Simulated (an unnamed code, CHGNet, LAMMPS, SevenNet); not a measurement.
# Vacancy formation energy of bcc V: levels of theory against measurement

Reference value: 2.15 ± 0.05 eV (measured, midpoint of the printed range, monovacancy, sources range from 2.07 to 2.15; as tabulated in Byggmästar et al. (2020), arXiv:2006.14365).

```json
[
 {"level (code)": "MEAM library.meam-V (LAMMPS)", "value (eV)": "1.34", "difference (eV)": "-0.81"},
 {"level (code)": "ReaxFF V_O_C_H (LAMMPS)", "value (eV)": "4.73", "difference (eV)": "+2.58"},
 {"level (code)": "CHGNet 0.3.0 (CHGNet)", "value (eV)": "1.73", "difference (eV)": "-0.42"},
 {"level (code)": "SevenNet-0 (SevenNet)", "value (eV)": "2.42", "difference (eV)": "+0.27"},
 {"level (code)": "PBE (unnamed code)", "value (eV)": "2.52", "difference (eV)": "+0.37"},
 {"level (code)": "HSE06 (unnamed code)", "value (eV)": "1.90", "difference (eV)": "-0.25"}
]
```

Leaving aside MEAM library.meam-V, ReaxFF V_O_C_H, HSE06, which can be fitted to such values or carry a doubt: With a margin of 0.15 eV (twice that across the reference) picked here for doubts on the reference and the settings, and for temperature and zero-point motion, these levels can't be ranked. Within 0.4 eV: SevenNet-0, PBE.

Sites in the supercell: MEAM library.meam-V 250, ReaxFF V_O_C_H 128, CHGNet 0.3.0 128, SevenNet-0 128, PBE 54, HSE06 54. HSE06: the k mesh is coarse. HSE06: hybrids on metals are sensitive to the k mesh and can open a false gap. Each level is taken at its own relaxed cell. The unnamed code's density-functional and Hartree–Fock values are scalar-relativistic unless marked +SOC, with PAW data made under PBE.

Empirical potentials (MEAM library.meam-V, ReaxFF V_O_C_H) are fitted to chosen data, which need not cover the solid at hand: agreement can be built in, and what lay outside the fit can be far off. Machine-learned potentials (CHGNet 0.3.0, SevenNet-0) are trained on DFT data, which may include these solids.

Differences are worked out from the printed values.

The unnamed code is a quantum-chemistry and plane-wave program.
